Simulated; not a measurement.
GaP (zinc blende, space group No. 216), PBEsol in a plane-wave PAW code, all energies at zero smearing, with the estimated change up to a 700 eV cutoff added, with one set of potentials and settings (totals compare only within such a set). Cell of 2 atoms (1 Ga, 1 P): -4484.062 eV.

| element | reference phase | E (eV/atom) |
|---|---|---|
| Ga | Cmce, 4 atoms in the cell | -3743.2073 |
| P | Cmce, 4 atoms in the cell | -740.0363 |

Formation energy per atom, worked out: (-4484.062 − 1×(-3743.2073) − 1×(-740.0363))/2 = -0.409 eV/atom (-39 kJ per mol of atoms), at 0 K, without zero-point energy or fitted corrections.

Measured, for comparison: ΔH_f (eV/atom) -0.53 [room temperature; 298 K; sources disagree; as given in Amanda Wang, Ryan Kingsbury, Matthew McDermott et al., Scientific Reports (2021), doi:10.1038/s41598-021-94550-5] against -0.41. The calculation is for a static lattice.

Space group F-43m (zinc blende). Symmetry was held in the PBEsol relaxation. The references are the lowest solids computed at this level, not always the standard phases. Spin–orbit coupling is left out wherever it is not named.

Potentials: the earlier of the program's two PAW sets. The files were generated under PBE; for other functionals the program regenerates the frozen cores, and for LDA and PBEsol the local potential too.
